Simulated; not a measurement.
# H2Cl (doublet): correlated methods under varied settings at distance Cl1–H2 along a hydrogen transfer = 1.569 Å

What do other methods and options give for H2Cl (doublet) at this geometry, and how long do they take?

Program: an electronic-structure code, Gaussian basis. Level of theory: the settings change from run to run. These are calculated values, not measurements.

5 further runs of the same task are left out: 1 for a mislabelled method, 3 that didn't finish, 1 set aside as unsound or not needed.

**1. The system**

The geometry derives from fragments relaxed apart (PBE0/def2-TZVP) and kept rigid, so it is no stationary point. A hydrogen atom is moved between rigid fragments.

3 atoms, charge 0, spin multiplicity 2.

Atoms are counted from 1 here; the program's logs count them from 0.

Bond lengths: Cl1–H2 1.569 Å, H2–H3 0.745 Å. Angles: Cl1–H2–H3 180.0°.

**2. HF/def2-mTZVP**

The input, in.yaml:

```yaml
crystal:
  periodic: [false, false, false]
  atoms:
    - {symbol: Cl, position_ang: [0.000000, 0.000000, -1.294333]}
    - {symbol: H, position_ang: [0.000000, 0.000000, 0.274667]}
    - {symbol: H, position_ang: [0.000000, 0.000000, 1.019667]}
basis:
  gaussian: {orbitals: def2-mTZVP}
magnetization: {spin_polarized: false, initial_magnetization: 1}
hamiltonian: {xc: hf}
output: {orbitals: {seedname: orbitals}}
```

On the command line:

```bash
$ dft run in.yaml --threads 1 --pin off --events-out ev --progress --plain --max-ram 2393MiB
```

Log:

```text
Functional definition: HF
  name "HF"
  cite "Fock, Z. Phys. 61, 126 (1930) doi:10.1007/BF01340294"
  parent pbe
  exchange = exact_x
  correlation = 0
259 factors; integrals over basis functions are off by at most 1.2e-3 eV
mean field evaluation 1: about -12531.8628 eV, gradient 8.7e0 eV
mean field evaluation 2: about -12531.8625 eV, gradient 8.7e0 eV
mean field evaluation 4: about -12532.4394 eV, gradient 1.2e0 eV
mean field evaluation 8: about -12532.4788 eV, gradient 4.8e-3 eV
mean field evaluation 16: about -12532.1194 eV, gradient 1.2e0 eV
mean field evaluation 32: about -12531.3606 eV, gradient 7.2e-1 eV
mean field -12532.47884702 eV, -460.5601028089 hartree, gradient 2.9e-5 eV, S^2 0.750000; 0 other end points of the search recorded, 0 dependent functions left out
reference -12532.47884702 eV, -460.5601028089 hartree; 10, 9 occupied and 18, 19 virtual orbitals, 259 factors
Total energy: -12532.47884702 eV, -460.5601028089 hartree
```

It took 0.39 s on 1 thread of Arm Neoverse V1, shared host.

**3. NEVPT4(SD)(5,6)/6-31G**

Edit in.yaml of step 2 so:

```diff
@@ -7,5 +7,4 @@
 basis:
-  gaussian: {orbitals: def2-mTZVP}
+  gaussian: {orbitals: 6-31G}
 magnetization: {spin_polarized: false, initial_magnetization: 1}
-hamiltonian: {xc: hf}
-output: {orbitals: {seedname: orbitals}}
+correlation: {method: fic_nevpt4_sd, electrons: outside_noble_gas, active_space: {window: {electrons: 5, orbitals: 6}}}
```

Same command.

Log:

```text
Functional definition: HF
  name "HF"
  cite "Fock, Z. Phys. 61, 126 (1930) doi:10.1007/BF01340294"
  parent pbe
  exchange = exact_x
  correlation = 0
204 factors; integrals over basis functions are off by at most 1.0e-3 eV
mean field evaluation 1: about -12530.8900 eV, gradient 8.9e0 eV
mean field evaluation 2: about -12530.8914 eV, gradient 8.9e0 eV
mean field evaluation 4: about -12531.5359 eV, gradient 1.2e0 eV
mean field evaluation 8: about -12531.5836 eV, gradient 1.2e-4 eV
mean field evaluation 16: about -12531.4855 eV, gradient 1.3e0 eV
mean field evaluation 32: about -12530.4744 eV, gradient 7.5e-5 eV
mean field -12531.58362839 eV, -460.5272041308 hartree, gradient 1.4e-6 eV, S^2 0.750000; 5 other end points of the search recorded, 0 dependent functions left out
reference -12531.58362839 eV, -460.5272041308 hartree; 10, 9 occupied and 7, 8 virtual orbitals, 204 factors
state -12532.49555126 eV, -460.5607166784 hartree
state -12532.49555126 eV, -460.5607166784 hartree; corrected -12533.36244423 eV, -460.5925744072 hartree
state -12532.07784399 eV, -460.5453662193 hartree
state -12532.07784399 eV, -460.5453662193 hartree; corrected -12533.34181669 eV, -460.5918163592 hartree
state -12532.49555126 eV, -460.5607166784 hartree; corrected -12533.36244423 eV, -460.5925744072 hartree
Total energy: -12533.36244423 eV, -460.5925744072 hartree
```

Wall time 1.5 s (1 thread of Arm Neoverse V1, shared host).

From the report: 300 determinants; active occupations 1.99, 1.97, 1.00, 0.02, 0.01, 0.00.

**4. CCSDT(Q)/B on UHF/6-31G**

The input, in.yaml:

```yaml
crystal:
  periodic: [false, false, false]
  atoms:
    - {symbol: Cl, position_ang: [0.000000, 0.000000, -1.294333]}
    - {symbol: H, position_ang: [0.000000, 0.000000, 0.274667]}
    - {symbol: H, position_ang: [0.000000, 0.000000, 1.019667]}
basis:
  gaussian: {orbitals: 6-31G}
magnetization: {spin_polarized: true, initial_magnetization: 1}
correlation: {method: ccsdt_q_b, electrons: outside_noble_gas, diis_vectors: 1}
scf: {lower_state_search: light}
output: {forces: true}
```

Same command.

Log:

```text
Functional definition: HF
  name "HF"
  cite "Fock, Z. Phys. 61, 126 (1930) doi:10.1007/BF01340294"
  parent pbe
  exchange = exact_x
  correlation = 0
314 factors; integrals over basis functions are off by at most 1.0e-7 eV
mean field evaluation 1: about -12530.9951 eV, gradient 7.8e0 eV
mean field evaluation 2: about -12530.9967 eV, gradient 7.8e0 eV
mean field evaluation 4: about -12531.6981 eV, gradient 1.1e0 eV
mean field evaluation 8: about -12531.7254 eV, gradient 6.4e-3 eV
mean field evaluation 16: about -12531.7196 eV, gradient 4.5e-1 eV
mean field evaluation 32: about -12531.0613 eV, gradient 1.5e0 eV
mean field evaluation 64: about -12530.4839 eV, gradient 2.3e-2 eV
mean field -12531.72541581 eV, -460.5324147225 hartree, gradient 1.3e-6 eV, S^2 0.768155; 5 other end points of the search recorded, 0 dependent functions left out
determinant -12531.72541581 eV, -460.5324147225 hartree, with singles and doubles -12533.37164391 eV, -460.5929124893 hartree
determinant -12530.48394881 eV, -460.4867916518 hartree, with singles and doubles -12531.96097226 eV, -460.5410712624 hartree
5 core orbitals not correlated: weight in the atoms' cores, before any rotation towards them, 1.000 or more for the frozen orbitals, at most 0.000 for the correlated occupied ones
reference -12531.72541581 eV, -460.5324147225 hartree; 5, 4 occupied and 7, 8 virtual orbitals, 314 factors
second order -1.28686716 eV of doubles, -0.00000000 eV of singles
cycle   1  -1.52255476 eV  change   -2.4e-1 eV  update   3.9e-2
cycle   2  -1.64485885 eV  change   -1.2e-1 eV  update   1.7e-2
cycle   3  -1.66291851 eV  change   -1.8e-2 eV  update   6.1e-3
cycle   4  -1.66486852 eV  change   -2.0e-3 eV  update   2.5e-3
cycle   5  -1.66352991 eV  change    1.3e-3 eV  update   1.0e-3
cycle   6  -1.66292436 eV  change    6.1e-4 eV  update   4.8e-4
cycle   7  -1.66264811 eV  change    2.8e-4 eV  update   2.1e-4
cycle   8  -1.66256288 eV  change    8.5e-5 eV  update   9.7e-5
cycle   9  -1.66249686 eV  change    6.6e-5 eV  update   5.0e-5
cycle  10  -1.66246199 eV  change    3.5e-5 eV  update   2.8e-5
cycle  11  -1.66243977 eV  change    2.2e-5 eV  update   1.6e-5
cycle  12  -1.66243407 eV  change    5.7e-6 eV  update   8.0e-6
cycle  13  -1.66243333 eV  change    7.4e-7 eV  update   3.8e-6
cycle  14  -1.66243475 eV  change   -1.4e-6 eV  update   1.8e-6
cycle  15  -1.66243544 eV  change   -6.9e-7 eV  update   8.5e-7
cycle  16  -1.66243593 eV  change   -4.9e-7 eV  update   4.1e-7
perturbative correction -0.00016092 eV, -0.0000059139 hartree
the calculation of the forces begins
Total energy: -12533.38801266 eV, -460.5935140298 hartree
Atom 0 at     0.000000     0.000000    -1.294333 Å, force    -0.000000     0.000000    -2.437623 eV/Å
Atom 1 at     0.000000     0.000000     0.274667 Å, force     0.000000    -0.000000     0.428189 eV/Å
Atom 2 at     0.000000     0.000000     1.019667 Å, force     0.000000     0.000000     2.009434 eV/Å
Dipole moment:     0.000000     0.000000     0.246887 e Å
```

It took 7 s on 1 thread of Arm Neoverse V1, shared host.

From the report: ⟨S²⟩ of the determinant 0.768 (pure doublet: 0.75); correlation -1.6626 eV; T1 0.010; largest double amplitude 0.06.

**5. All runs side by side**

Where basis and cores are those of an earlier FCI/6-31G run (-12533.3880 eV), and the state is the same kind, the miss against it is given.

```csv
level,correlated,functions,energy (eV),from FCI (meV),time
HF/def2-mTZVP,,28,-12532.4788,,0.39 s
"NEVPT4(SD)(5,6)/6-31G",outside noble gas,17,-12533.3624,25.6,1.5 s
CCSDT(Q)/B on UHF/6-31G,outside noble gas,17,-12533.3880,0.0,7 s
```

**6. Results**

```
quantity                         value
    runs                             3
quickest         HF/def2-mTZVP, 0.39 s
 slowest  CCSDT(Q)/B on UHF/6-31G, 7 s
```

In words: Total energies in different bases, with other cores or another treatment of relativity can't be set against each other. CCSDT(Q)/B on UHF/6-31G took 18 times as long as HF/def2-mTZVP; the jobs differ in more than the method. Among the correlated runs with a miss given, it spans +0 to +26 meV.
